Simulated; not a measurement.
**H3S+ (triplet): trial inputs and their diagnosis at distance S1–H2 = 1.106 Å**

1 input is run for H3S+ (triplet) as typed; the log has to tell whether the result can be used and what must change.

Program: an electronic-structure code, Gaussian basis. Level of theory: the settings change from run to run. These are calculated values, not measurements.

22 further runs of the same task are left out: 1 for a mislabelled method, 16 that didn't finish, 5 set aside as unsound or not needed.

## 1. The system

The geometry derives from a PBE0/def2-TZVP stationary point (not a proven minimum). One bond is set to the value named and the two fragments are kept rigid.

4 atoms, charge 1, spin multiplicity 3.

Atoms are counted from 1 here; the program's logs count them from 0.

Bond lengths: S1–H2 1.106 Å, S1–H3 1.520 Å, S1–H4 1.520 Å. Angles: H2–S1–H3 89.9°, H2–S1–H4 89.9°, H3–S1–H4 179.9°.

## 2. Input 1

The input, in.yaml:

```yaml
crystal:
  periodic: [false, false, false]
  atoms:
    - {symbol: S, position_ang: [0.000000, -0.031880, 0.000000]}
    - {symbol: H, position_ang: [0.000000, 1.074120, 0.000000]}
    - {symbol: H, position_ang: [0.000000, -0.029969, 1.520127]}
    - {symbol: H, position_ang: [0.000000, -0.029969, -1.520127]}
basis:
  gaussian: {orbitals: 6-31G, fitting: {mean_field: def2-universal-jkfit}}
total_charge: 1
magnetization: {spin_polarized: false, initial_magnetization: 2}
correlation: {active_space: {ras: {orbitals: [3, 2, 9], electrons: 5, max_holes: 2, max_particles: 2}, fixed_orbitals: true}}
```

The run is started by

```console
$ dft run in.yaml --threads 1 --pin off --events-out ev --progress --plain --max-ram 2393MiB
```

Log:

```text
Functional definition: HF
  name "HF"
  cite "Fock, Z. Phys. 61, 126 (1930) doi:10.1007/BF01340294"
  parent pbe
  exchange = exact_x
  correlation = 0
182 factors; integrals over basis functions are off by at most 1.1e-1 eV
mean field evaluation 1: about -10847.7700 eV, gradient 8.6e0 eV
mean field evaluation 2: about -10848.0673 eV, gradient 1.3e0 eV
mean field evaluation 4: about -10848.0762 eV, gradient 1.2e-4 eV
mean field -10848.07616179 eV, -398.6594458556 hartree, gradient 9.9e-7 eV, S^2 2.000000; 0 other end points of the search recorded, 0 dependent functions left out
reference -10848.07616179 eV, -398.6594458556 hartree; 10, 8 occupied and 9, 11 virtual orbitals, 182 factors
Error: 5 electrons in 14 orbitals form no window around the highest filled level of the reference
```


**Diagnosis.** The run stopped with an error. The electron count of the restricted space is wrong. To mend it, count the correlated electrons again.

## 3. Summary

```
input       level                ended                                                cause    time
    1  CISD/6-31G  stopped by an error  the electron count of the restricted space is wrong  0.06 s
```

1 stopped by an error.

Run time: a run of the calculation behind this (4 atoms in its input) lasted 0.06 s of wall time on one thread of Intel Xeon 6975P-C. The host was shared with other jobs. The program was a development build.
